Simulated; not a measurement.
Band gap of PtS (P4₂/mmc, No. 131) at several levels of theory

The reference, 0.8 eV (measured, room temperature, not corrected to a static lattice; as tabulated in Setten et al. (2017), arXiv:1709.07349), is not set against levels without spin–orbit coupling, which matters for this solid.

```tsv
level (code)	value (eV)
HSE06	1.68
PBE0	2.35
r²SCAN0	2.57
```

Computed values are for a static lattice. Spin–orbit coupling is included only where a level's name says +SOC; with heavier elements it mostly lowers gaps and can invert bands.  Values are at the PBEsol cell. Cutoffs differ between the levels. The program's density-functional and Hartree–Fock values are scalar-relativistic unless marked +SOC, with PAW data made under PBE.

The program is a quantum-chemistry and plane-wave code.
